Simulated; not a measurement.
**BH4 (doublet): one geometry, many settings at distance H1–H2 along a hydrogen transfer = 0.915 Å**

What do other methods and options give for BH4 (doublet) at this geometry, and how long do they take?

Computed with an electronic-structure code, Gaussian basis. Level: the settings change from run to run.

7 further runs of the same task are left out: 3 that didn't finish, 4 set aside as unsound or not needed.

### Step 1. The system

The geometry derives from fragments relaxed apart (PBE0/def2-TZVP) and kept rigid, so it is no stationary point. A hydrogen atom is moved between rigid fragments.

5 atoms, charge 0, spin multiplicity 2.

Atoms are counted from 1 here; the program's logs count them from 0.

Bond lengths: H2–B3 1.238 Å, B3–H4 1.191 Å, B3–H5 1.191 Å. Angles: H2–B3–H4 115.3°, H2–B3–H5 115.3°, H4–B3–H5 129.4°.

As a file:

```xyz
5

H    -1.9919    0.0000    0.0000
H    -1.0769    0.0000    0.0000
B     0.1611    0.0000    0.0000
H     0.6702    0.0000    1.0770
H     0.6702    0.0000   -1.0770
```

### Step 2. CCSD(T) on UHF/6-31G

File in.yaml:

```yaml
crystal:
  periodic: [false, false, false]
  atoms:
    - {symbol: H, position_ang: [-1.991865, 0.000000, 0.000000]}
    - {symbol: H, position_ang: [-1.076865, 0.000000, 0.000000]}
    - {symbol: B, position_ang: [0.161135, 0.000000, 0.000000]}
    - {symbol: H, position_ang: [0.670208, 0.000000, 1.077008]}
    - {symbol: H, position_ang: [0.670209, 0.000000, -1.077008]}
basis:
  gaussian: {orbitals: 6-31G}
magnetization: {spin_polarized: true, initial_magnetization: 1}
correlation: {method: ccsd_t, electrons: all, diis_vectors: 4}
output: {forces: true}
```

Command:

```bash
dft run in.yaml --threads 1 --pin off --events-out ev --progress --plain --max-ram 2393MiB
```

Output, cut to the lines that bear on the results:

```text
Functional definition: HF
  name "HF"
  cite "Fock, Z. Phys. 61, 126 (1930) doi:10.1007/BF01340294"
  parent pbe
[...]
254 factors; integrals over basis functions are off by at most 4.4e-4 eV
[...]
mean field -730.07073282 eV, -26.8296045714 hartree, gradient 2.4e-6 eV, S^2 0.764295; 2 other end points of the search recorded, 0 dependent functions left out
determinant -730.07073282 eV, -26.8296045714 hartree, with singles and doubles -732.23098443 eV, -26.9089923536 hartree
determinant -728.77723933 eV, -26.7820695623 hartree, with singles and doubles -731.35403349 eV, -26.8767650013 hartree
reference -730.07073282 eV, -26.8296045714 hartree; 5, 4 occupied and 12, 13 virtual orbitals, 254 factors
second order -1.63169342 eV of doubles, -0.00000000 eV of singles
cycle   1  -2.16031864 eV  change   -6.7e-5 eV  update   1.3e-4
[...]
cycle   6  -2.16035897 eV  change   -2.3e-6 eV  update   4.9e-7
perturbative correction -0.02716941 eV, -0.0009984574 hartree
[...]
Total energy: -732.25826120 eV, -26.9099947565 hartree
Atom 0 at    -1.991865     0.000000     0.000000 Å, force    -2.633828     0.000000    -0.000000 eV/Å
Atom 1 at    -1.076865     0.000000     0.000000 Å, force     0.272049    -0.000000     0.000000 eV/Å
Atom 2 at     0.161135     0.000000     0.000000 Å, force     1.508380     0.000000     0.000000 eV/Å
Atom 3 at     0.670208     0.000000     1.077008 Å, force     0.426700    -0.000000     0.101036 eV/Å
Atom 4 at     0.670209     0.000000    -1.077008 Å, force     0.426700    -0.000000    -0.101036 eV/Å
Dipole moment:     0.182402     0.000000     0.000000 e Å
```

Run time: 0.75 s. Hardware: 1 thread of Arm Neoverse N1, shared host.

From the report: ⟨S²⟩ of the determinant 0.764 (pure doublet: 0.75); correlation -2.1875 eV; T1 0.007; largest double amplitude 0.04.

### Step 3. MRCISD+Q(3,2)/6-31G*

Changes to in.yaml since step 2:

```diff
@@ -9,5 +9,5 @@
 basis:
-  gaussian: {orbitals: 6-31G}
-magnetization: {spin_polarized: true, initial_magnetization: 1}
-correlation: {method: ccsd_t, electrons: all, diis_vectors: 4}
-output: {forces: true}
+  gaussian: {orbitals: "6-31G*"}
+magnetization: {spin_polarized: false, initial_magnetization: 1}
+correlation: {method: fic_mrcisd_q, electrons: outside_noble_gas, active_space: {window: {electrons: 3, orbitals: 2}}}
+accuracy: high
```

Same command.

Output, cut to the lines that bear on the results:

```text
Functional definition: HF
  name "HF"
  cite "Fock, Z. Phys. 61, 126 (1930) doi:10.1007/BF01340294"
  parent pbe
[...]
482 factors; integrals over basis functions are off by at most 2.9e-9 eV
[...]
mean field -730.24016547 eV, -26.8358311063 hartree, gradient 1.9e-8 eV, S^2 0.750000; 3 other end points of the search recorded, 0 dependent functions left out
reference -730.24016547 eV, -26.8358311063 hartree; 5, 4 occupied and 18, 19 virtual orbitals, 482 factors
state -730.24016547 eV, -26.8358311063 hartree
contracted CI cycle   1: correlation 0.00000000 eV, 0.0000000000 hartree, residual 1.32e1 eV
contracted CI cycle   2: correlation -2.68631882 eV, -0.0987203957 hartree, residual 2.04e0 eV
contracted CI cycle   3: correlation -2.76621584 eV, -0.1016565570 hartree, residual 5.08e-1 eV
contracted CI cycle   4: correlation -2.77132619 eV, -0.1018443589 hartree, residual 1.33e-1 eV
[...]
contracted CI cycle   6: correlation -2.77175123 eV, -0.1018599788 hartree, residual 1.31e-2 eV
contracted CI cycle   7: correlation -2.77175488 eV, -0.1018601129 hartree, residual 4.07e-3 eV
contracted CI cycle   8: correlation -2.77175519 eV, -0.1018601245 hartree, residual 1.06e-3 eV
contracted CI cycle   9: correlation -2.77175521 eV, -0.1018601253 hartree, residual 2.75e-4 eV
contracted CI cycle  10: correlation -2.77175521 eV, -0.1018601253 hartree, residual 8.37e-5 eV
contracted CI cycle  11: correlation -2.77175521 eV, -0.1018601253 hartree, residual 2.89e-5 eV
contracted CI cycle  12: correlation -2.77175521 eV, -0.1018601253 hartree, residual 9.52e-6 eV
contracted CI cycle  13: correlation -2.77175521 eV, -0.1018601253 hartree, residual 2.67e-6 eV
contracted CI cycle  14: correlation -2.77175521 eV, -0.1018601253 hartree, residual 7.77e-7 eV
state -730.24016547 eV, -26.8358311063 hartree; corrected -733.15979689 eV, -26.9431255822 hartree
WARN: 1 active orbitals are nearly empty or full. The corrections depend on them more than the energy does, and are more stable in an active space without them
Total energy: -733.15979689 eV, -26.9431255822 hartree
```

Run time: 0.72 s. Hardware: 1 thread of Arm Neoverse N1, shared host.

From the report: 1 determinant; active occupations 2.00, 1.00. The report marks this result as in doubt.

### Step 4. CCSD(T) on UHF/STO-3G

Changes to in.yaml since step 3:

```diff
@@ -9,5 +9,7 @@
 basis:
-  gaussian: {orbitals: "6-31G*"}
-magnetization: {spin_polarized: false, initial_magnetization: 1}
-correlation: {method: fic_mrcisd_q, electrons: outside_noble_gas, active_space: {window: {electrons: 3, orbitals: 2}}}
+  gaussian: {orbitals: STO-3G}
+magnetization: {spin_polarized: true, initial_magnetization: 1}
+correlation: {method: ccsd_t, electrons: valence, diis_vectors: 1}
 accuracy: high
+scf: {lower_state_search: off}
+output: {forces: true}
```

The command is unchanged.

Output, cut to the lines that bear on the results:

```text
Functional definition: HF
  name "HF"
  cite "Fock, Z. Phys. 61, 126 (1930) doi:10.1007/BF01340294"
  parent pbe
[...]
125 factors; integrals over basis functions are off by at most 1.6e-8 eV
[...]
mean field -720.69471691 eV, -26.4850423420 hartree, gradient 1.7e-8 eV, S^2 0.766824; 0 other end points of the search recorded, 0 dependent functions left out
1 core orbitals not correlated: weight in the atoms' cores, before any rotation towards them, 1.000 or more for the frozen orbitals, at most 0.000 for the correlated occupied ones
reference -720.69471691 eV, -26.4850423420 hartree; 4, 3 occupied and 4, 5 virtual orbitals, 125 factors
second order -0.99732234 eV of doubles, -0.00000000 eV of singles
cycle   1  -1.31766016 eV  change   -3.2e-1 eV  update   4.4e-2
[...]
cycle  24  -1.51752809 eV  change  -1.6e-11 eV  update  3.7e-10
perturbative correction -0.00759856 eV, -0.0002792419 hartree
[...]
Total energy: -722.21984356 eV, -26.5410897127 hartree
Atom 0 at    -1.991865     0.000000     0.000000 Å, force    -2.955496    -0.000000    -0.000000 eV/Å
Atom 1 at    -1.076865     0.000000     0.000000 Å, force    -0.105700     0.000000    -0.000000 eV/Å
Atom 2 at     0.161135     0.000000     0.000000 Å, force     2.329882     0.000000     0.000000 eV/Å
Atom 3 at     0.670208     0.000000     1.077008 Å, force     0.365657    -0.000000    -0.446115 eV/Å
Atom 4 at     0.670209     0.000000    -1.077008 Å, force     0.365657    -0.000000     0.446115 eV/Å
Dipole moment:     0.057517    -0.000000     0.000000 e Å
Checks for a lower state left out: starts, cluster_reference, orbital_swaps, neighbouring_geometries, increment
```

It took 0.3 s on 1 thread of Arm Neoverse N1, shared host.

From the report: ⟨S²⟩ of the determinant 0.767 (pure doublet: 0.75); correlation -1.5251 eV; T1 0.007; largest double amplitude 0.08.

### Step 5. BCCD(T) on ROHF/def2-SVP

File in.yaml:

```yaml
crystal:
  periodic: [false, false, false]
  atoms:
    - {symbol: H, position_ang: [-1.991865, 0.000000, 0.000000]}
    - {symbol: H, position_ang: [-1.076865, 0.000000, 0.000000]}
    - {symbol: B, position_ang: [0.161135, 0.000000, 0.000000]}
    - {symbol: H, position_ang: [0.670208, 0.000000, 1.077008]}
    - {symbol: H, position_ang: [0.670209, 0.000000, -1.077008]}
basis:
  gaussian: {orbitals: def2-SVP, point_charges: [{charge: 0.50, position_ang: [3.398, 0.851, 0.096]}]}
magnetization: {spin_polarized: false, initial_magnetization: 1}
correlation: {method: bccd_t, electrons: outside_noble_gas, diis_vectors: 12}
```

Same command.

Output, cut to the lines that bear on the results:

```text
Functional definition: HF
  name "HF"
  cite "Fock, Z. Phys. 61, 126 (1930) doi:10.1007/BF01340294"
  parent pbe
[...]
352 factors; integrals over basis functions are off by at most 1.3e-3 eV
[...]
mean field -729.79054839 eV, -26.8193079835 hartree, gradient 1.7e-6 eV, S^2 0.750000; 3 other end points of the search recorded, 0 dependent functions left out
[...]
determinant -729.79054839 eV, -26.8193079835 hartree, with singles and doubles -733.41961027 eV, -26.9526735477 hartree
determinant -728.82029850 eV, -26.7836519578 hartree, with singles and doubles -732.76008835 eV, -26.9284365644 hartree
1 core orbitals not correlated: weight in the atoms' cores, before any rotation towards them, 1.000 or more for the frozen orbitals, at most 0.000 for the correlated occupied ones
reference -729.79054839 eV, -26.8193079835 hartree; 4, 3 occupied and 29, 30 virtual orbitals, 352 factors
second order -2.84026033 eV of doubles, -0.08454577 eV of singles
cycle   1  -3.63179206 eV  change   -2.7e-3 eV  update   2.8e-3
[...]
cycle  10  -3.63018611 eV  change   -1.4e-6 eV  update   2.9e-6
perturbative correction -0.05625569 eV, -0.0020673583 hartree
Total energy: -733.47699018 eV, -26.9547822206 hartree
```

Run time: 1.4 s. Hardware: 1 thread of Arm Neoverse N1, shared host.

From the report: correlation -3.6864 eV; largest double amplitude 0.04.

### Step 6. The runs in one table

 † marks a result that the program doubts.

```
                                           level         correlated  functions  energy (eV)    time
                            CCSD(T) on UHF/6-31G                all         17    -732.2583  0.75 s
                          MRCISD+Q(3,2)/6-31G* †  outside noble gas         23    -733.1598  0.72 s
                           CCSD(T) on UHF/STO-3G            valence          9    -722.2198   0.3 s
BCCD(T) on ROHF/def2-SVP (beside a point charge)  outside noble gas         34    -733.4770   1.4 s
```

### Step 7. Outcome

```
quantity                                                    value
    runs                                                        4
quickest                             CCSD(T) on UHF/STO-3G, 0.3 s
 slowest  BCCD(T) on ROHF/def2-SVP (beside a point charge), 1.4 s
```

Total energies in different bases, with other cores or another treatment of relativity can't be set against each other. BCCD(T) on ROHF/def2-SVP (beside a point charge) took 5 times as long as CCSD(T) on UHF/STO-3G; the jobs differ in more than the method.
